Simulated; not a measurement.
# C2H6N2: a spread of methods and bases

Aim: run C2H6N2 under a spread of inputs, and see what each costs and gives.

Computed with an electronic-structure code, Gaussian basis. Level: the settings change from run to run.

### Step 1. The geometry

The geometry comes from an earlier relaxation with PBE0-D4 in a triple-zeta def2 set; it is a stationary point, not always the lowest conformer.

SMILES `N=CCN`, 10 atoms, charge 0, spin multiplicity 1.

Atoms are counted from 1 here; the program's logs count them from 0.

Bond lengths: N1–C2 1.263 Å, N1–H5 1.018 Å, C2–C3 1.501 Å, C2–H6 1.100 Å, C3–N4 1.442 Å, C3–H7 1.098 Å, C3–H8 1.098 Å, N4–H9 1.014 Å, N4–H10 1.014 Å. Angles: C2–N1–H5 111.2°, N1–C2–C3 121.6°, N1–C2–H6 123.3°, C3–C2–H6 115.1°, C2–C3–N4 116.8°, C2–C3–H7 107.8°, C2–C3–H8 107.8°, N4–C3–H7 109.6°, N4–C3–H8 109.6°, H7–C3–H8 104.6°, C3–N4–H9 109.0°, C3–N4–H10 109.0°, H9–N4–H10 104.6°.

Coordinates:

```xyz
10
charge 0, multiplicity 1
N    -1.0490    0.9623   -0.7101
C    -0.9364   -0.0633    0.0187
C     0.4072   -0.5951    0.4259
N     1.5627    0.1229   -0.0515
H    -2.0273    1.1818   -0.8881
H    -1.7987   -0.6300    0.4002
H     0.4312   -0.6429    1.5225
H     0.4655   -1.6424    0.1015
H     1.4982    1.0896    0.2481
H     1.5299    0.1660   -1.0641
```

### Step 2. CAM-B3LYP/aug-cc-pVTZ

This run has charge -1, multiplicity 2, D3(BJ) with three-body dispersion, relativity set to none.

Contents of in.yaml:

```yaml
crystal:
  periodic: [false, false, false]
  atoms:
    - {symbol: N, position_ang: [-1.048995, 0.962270, -0.710130]}
    - {symbol: C, position_ang: [-0.936409, -0.063282, 0.018719]}
    - {symbol: C, position_ang: [0.407170, -0.595116, 0.425932]}
    - {symbol: N, position_ang: [1.562665, 0.122906, -0.051457]}
    - {symbol: H, position_ang: [-2.027332, 1.181787, -0.888127]}
    - {symbol: H, position_ang: [-1.798729, -0.630009, 0.400154]}
    - {symbol: H, position_ang: [0.431183, -0.642858, 1.522495]}
    - {symbol: H, position_ang: [0.465457, -1.642378, 0.101502]}
    - {symbol: H, position_ang: [1.498241, 1.089556, 0.248069]}
    - {symbol: H, position_ang: [1.529946, 0.166023, -1.064056]}
basis:
  gaussian: {orbitals: aug-cc-pVTZ}
total_charge: -1
magnetization: {spin_polarized: true, initial_magnetization: 1}
hamiltonian: {xc: {name: CAM-B3LYP}, dispersion: d3bjatm, pseudopotentials: {relativity: none}}
```

Command:

```
$ dft run in.yaml --threads 2 --pin off --events-out ev --progress --plain --max-ram 4352MiB
```

What it wrote:

```text
Functional definition: CAM-B3LYP
  name "CAM-B3LYP"
  cite "Yanai, Tew & Handy, Chem. Phys. Lett. 393, 51 (2004) doi:10.1016/j.cplett.2004.06.011"
  cite "Iikura, Tsuneda, Yanai & Hirao, J. Chem. Phys. 115, 3540 (2001) doi:10.1063/1.1383587"
  cite "Becke, Phys. Rev. A 38, 3098 (1988) doi:10.1103/PhysRevA.38.3098"
  cite "Lee, Yang & Parr, Phys. Rev. B 37, 785 (1988) doi:10.1103/PhysRevB.37.785"
  cite "Vosko, Wilk & Nusair, Can. J. Phys. 58, 1200 (1980) doi:10.1139/p80-159"
  parameter alpha = 0.19
  parameter beta = 0.46
  parameter omega = 0.33/bohr
  parameter ac = 0.81
  # Exact exchange under (alpha + beta erf(omega r))/r, Becke's under what is left of 1/r.
  exchange = (1 - alpha - beta)*b88_x + beta*b88_x_sr(omega) + alpha*exact_x + beta*exact_x_lr(omega)
  correlation = (1 - ac)*vwn5_c + ac*lyp_c
1188 factors; their error is unknown
516 factors; integrals over basis functions are off by at most 3.0e-5 eV
mean field evaluation 1: about -5143.3592 eV, gradient 3.5e1 eV
mean field evaluation 2: about -5131.5866 eV, gradient 6.0e1 eV
mean field evaluation 4: about -5148.8890 eV, gradient 4.3e0 eV
mean field evaluation 8: about -5149.1227 eV, gradient 3.8e0 eV
mean field evaluation 16: about -5150.1383 eV, gradient 1.3e-1 eV
mean field evaluation 32: about -5149.8784 eV, gradient 1.7e0 eV
a density is far from that of the atoms, so the factors are made again for it
1846 factors; integrals over basis functions are off by at most 1.1e-3 eV
520 factors; integrals over basis functions are off by at most 3.0e-5 eV
mean field -5150.13912905 eV, -189.2641221029 hartree, gradient 2.3e-5 eV, S^2 0.750085; 0 other end points of the search recorded, 0 dependent functions left out
reference -5150.13922220 eV, -189.2641255262 hartree; 17, 16 occupied and 305, 306 virtual orbitals, 1846 factors
Total energy: -5150.25802599 eV, -189.2684914848 hartree
```

Wall time 79 s (2 threads of Arm Neoverse V1, shared host); peak memory 1.9 GiB.

⟨S²⟩ 0.750.

### Step 3. r2SCANh/def2-TZVPD

This run has charge +1, multiplicity 2, restricted open-shell orbitals, atoms shaken by 0.08 Å, D3(BJ) with three-body dispersion, relativity set to none.

Contents of in.yaml:

```yaml
crystal:
  periodic: [false, false, false]
  atoms:
    - {symbol: N, position_ang: [-0.991194, 0.889011, -0.779613]}
    - {symbol: C, position_ang: [-0.758424, -0.017335, 0.008975]}
    - {symbol: C, position_ang: [0.348764, -0.625234, 0.413423]}
    - {symbol: N, position_ang: [1.507735, 0.133109, 0.011469]}
    - {symbol: H, position_ang: [-2.057664, 1.240094, -0.871459]}
    - {symbol: H, position_ang: [-1.885277, -0.689118, 0.431957]}
    - {symbol: H, position_ang: [0.671348, -0.635477, 1.453492]}
    - {symbol: H, position_ang: [0.532159, -1.644472, 0.116148]}
    - {symbol: H, position_ang: [1.567008, 1.069034, 0.228089]}
    - {symbol: H, position_ang: [1.581702, 0.116700, -1.001579]}
basis:
  gaussian: {orbitals: def2-TZVPD}
total_charge: 1
magnetization: {spin_polarized: false, initial_magnetization: 1}
hamiltonian: {xc: {name: r2SCANh}, dispersion: d3bjatm, pseudopotentials: {relativity: none}}
```

The command is unchanged.

What it wrote (excerpt; [...] marks lines left out):

```text
Functional definition: r2SCANh
  name "r2SCANh"
  cite "Bursch, Neugebauer, Ehlert & Grimme, J. Chem. Phys. 156, 134105 (2022) doi:10.1063/5.0086040"
  cite "Furness, Kaplan, Ning, Perdew & Sun, J. Phys. Chem. Lett. 11, 8208 (2020) doi:10.1021/acs.jpclett.0c02405"
  cite "Furness, Kaplan, Ning, Perdew & Sun, J. Phys. Chem. Lett. 11, 9248 (2020) doi:10.1021/acs.jpclett.0c03077"
  parent r2scan
[...]
1012 factors; their error is unknown
[...]
mean field -5138.53202346 eV, -188.8375688402 hartree, gradient 2.4e-5 eV, S^2 0.750000; 5 other end points of the search recorded, 0 dependent functions left out
reference -5138.53203568 eV, -188.8375692891 hartree; 16, 15 occupied and 186, 187 virtual orbitals, 1012 factors
Total energy: -5138.57898290 eV, -188.8392945677 hartree
```

Run time: 36 s. Hardware: 2 threads of Arm Neoverse V1, shared host; peak memory 0.67 GiB.

### Step 4. r2SCANh/STO-3G

Set apart from the defaults: density fitting with def2-universal-jkfit, a point charge of 0.50 e beside it, D4 dispersion.

Contents of in.yaml:

```yaml
crystal:
  periodic: [false, false, false]
  atoms:
    - {symbol: N, position_ang: [-1.048995, 0.962270, -0.710130]}
    - {symbol: C, position_ang: [-0.936409, -0.063282, 0.018719]}
    - {symbol: C, position_ang: [0.407170, -0.595116, 0.425932]}
    - {symbol: N, position_ang: [1.562665, 0.122906, -0.051457]}
    - {symbol: H, position_ang: [-2.027332, 1.181787, -0.888127]}
    - {symbol: H, position_ang: [-1.798729, -0.630009, 0.400154]}
    - {symbol: H, position_ang: [0.431183, -0.642858, 1.522495]}
    - {symbol: H, position_ang: [0.465457, -1.642378, 0.101502]}
    - {symbol: H, position_ang: [1.498241, 1.089556, 0.248069]}
    - {symbol: H, position_ang: [1.529946, 0.166023, -1.064056]}
basis:
  gaussian: {orbitals: STO-3G, fitting: {mean_field: def2-universal-jkfit}, point_charges: [{charge: 0.50, position_ang: [5.726, 0.931, 0.965]}]}
hamiltonian: {xc: {name: r2SCANh}, dispersion: d4}
```

Same command.

What it wrote (excerpt; [...] marks lines left out):

```text
Functional definition: r2SCANh
  name "r2SCANh"
  cite "Bursch, Neugebauer, Ehlert & Grimme, J. Chem. Phys. 156, 134105 (2022) doi:10.1063/5.0086040"
  cite "Furness, Kaplan, Ning, Perdew & Sun, J. Phys. Chem. Lett. 11, 8208 (2020) doi:10.1021/acs.jpclett.0c02405"
  cite "Furness, Kaplan, Ning, Perdew & Sun, J. Phys. Chem. Lett. 11, 9248 (2020) doi:10.1021/acs.jpclett.0c03077"
  parent r2scan
[...]
412 factors; integrals over basis functions are off by at most 4.4e-3 eV
[...]
mean field -5082.28200163 eV, -186.7704186656 hartree, gradient 7.4e-6 eV, S^2 0.000000; 0 other end points of the search recorded, 0 dependent functions left out
reference -5082.28200675 eV, -186.7704188537 hartree; 16, 16 occupied and 10, 10 virtual orbitals, 412 factors
Total energy: -5082.32055128 eV, -186.7718353388 hartree
```

Wall time 1 s (2 threads of Arm Neoverse V1, shared host).

### Step 5. LC-wPBE/ANO-RCC-VTZP

This run has atoms shaken by 0.08 Å.

Contents of in.yaml:

```yaml
crystal:
  periodic: [false, false, false]
  atoms:
    - {symbol: N, position_ang: [-1.156275, 0.902021, -0.693255]}
    - {symbol: C, position_ang: [-1.039014, -0.121314, -0.041487]}
    - {symbol: C, position_ang: [0.335467, -0.489649, 0.266935]}
    - {symbol: N, position_ang: [1.694946, 0.105875, -0.019159]}
    - {symbol: H, position_ang: [-2.076422, 1.129169, -1.031061]}
    - {symbol: H, position_ang: [-1.838863, -0.506516, 0.480162]}
    - {symbol: H, position_ang: [0.640412, -0.583153, 1.386549]}
    - {symbol: H, position_ang: [0.570113, -1.499742, 0.157946]}
    - {symbol: H, position_ang: [1.441319, 1.238762, 0.327762]}
    - {symbol: H, position_ang: [1.456856, 0.290973, -1.093508]}
basis:
  gaussian: {orbitals: ANO-RCC-VTZP}
hamiltonian: {xc: {name: LC-wPBE}}
output: {forces: true}
```

Same command.

What it wrote (excerpt; [...] marks lines left out):

```text
Functional definition: LC-wPBE
  name "LC-wPBE"
  cite "Vydrov & Scuseria, J. Chem. Phys. 125, 234109 (2006) doi:10.1063/1.2409292"
  cite "Heyd & Scuseria, J. Chem. Phys. 120, 7274 (2004) doi:10.1063/1.1668634"
  cite "Ernzerhof & Perdew, J. Chem. Phys. 109, 3313 (1998) doi:10.1063/1.476928"
  cite "Perdew, Burke & Ernzerhof, Phys. Rev. Lett. 77, 3865 (1996) doi:10.1103/PhysRevLett.77.3865"
  parent pbe
[...]
1242 factors; their error is unknown
504 factors; integrals over basis functions are off by at most 3.2e-5 eV
[...]
mean field -5150.15355733 eV, -189.2646523323 hartree, gradient 4.5e-5 eV, S^2 0.000000; 0 other end points of the search recorded, 0 dependent functions left out
[...]
reference -5150.15355734 eV, -189.2646523326 hartree; 16, 16 occupied and 188, 188 virtual orbitals, 1242 factors
Total energy: -5150.15355734 eV, -189.2646523326 hartree
Relativity: scalar
Atom 0 at    -1.156275     0.902021    -0.693255 Å, force    -0.143946     2.796417    -3.512263 eV/Å
Atom 1 at    -1.039014    -0.121314    -0.041487 Å, force     2.580578     0.790800     0.996245 eV/Å
Atom 2 at     0.335467    -0.489649     0.266935 Å, force     3.934299    -1.822985     5.573012 eV/Å
Atom 3 at     1.694946     0.105875    -0.019159 Å, force    -4.619480     6.058246    -3.559028 eV/Å
Atom 4 at    -2.076422     1.129169    -1.031061 Å, force    -0.587854     0.258606     0.596451 eV/Å
Atom 5 at    -1.838863    -0.506516     0.480162 Å, force    -1.751615    -2.023734     0.881863 eV/Å
Atom 6 at     0.640412    -0.583153     1.386549 Å, force    -2.203697     0.350592    -0.858569 eV/Å
Atom 7 at     0.570113    -1.499742     0.157946 Å, force    -0.461554    -2.219341    -1.165701 eV/Å
Atom 8 at     1.441319     1.238762     0.327762 Å, force     1.495108    -4.039238    -1.290947 eV/Å
Atom 9 at     1.456856     0.290973    -1.093508 Å, force     1.758161    -0.149364     2.338937 eV/Å
Dipole moment:    -0.528273    -0.111201     0.073260 e Å
```

Run time: 13 s. Hardware: 2 threads of Arm Neoverse V1, shared host; peak memory 0.51 GiB.

Largest force 8.409 eV/Å, dipole 2.62 D.

(Part 1 of 2 ends here.)
